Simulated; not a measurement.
In plane-wave PAW LDA, BaTiO3 in the tetragonal phase (P4mm; Ba on 1b, Ti on 1a, O on 2c, O on 1a) relaxes to a = 3.927 Å, c = 3.975 Å. Ba has 12 nearest neighbours from 2.75 Å (cuboctahedral). Its formation energy from the elements is -3.33 eV/atom, with no fitted shifts.

It is gapped at this level: 1.85 eV (indirect). The valence maximum lies at A and the conduction minimum at Γ. Electrons at the band edge weigh 0.38, 0.38, 7.1 mₑ (principal values). The hole mass is 0.78, 0.78, 21 mₑ (principal values).

An equation-of-state fit gives a bulk modulus of 149 GPa. Perturbation theory gives ε∞ = 6.56 (xx = yy), 6.04 (zz). Born charges are Ba +2.79, Ti +6.85, O -3.29 to -3.07 e. The phonon dispersion is unstable, down to 99i cm⁻¹. Without the LO–TO term the highest mode at Γ lies at 509 cm^-1.

Measured, for comparison: gap (eV) 3.26 [optical gap; temperature not stated; as given in Jiangang He, Cesare Franchini, Journal of Physics Condensed Matter (2017), arXiv:1706.08159] against 1.85 (no spin–orbit coupling). The calculation is for a static lattice.

The LDA relaxation kept the symmetry of its start. The run is not spin-polarised. The references are the lowest solids computed at this level, not always the standard phases (solids in place of the gases). Scalar-relativistic: spin–orbit coupling is off unless named, which matters more the heavier the elements.

Potentials: the earlier of the program's two PAW sets. The files were generated under PBE; for other functionals the program regenerates the frozen cores, and for LDA and PBEsol the local potential too.
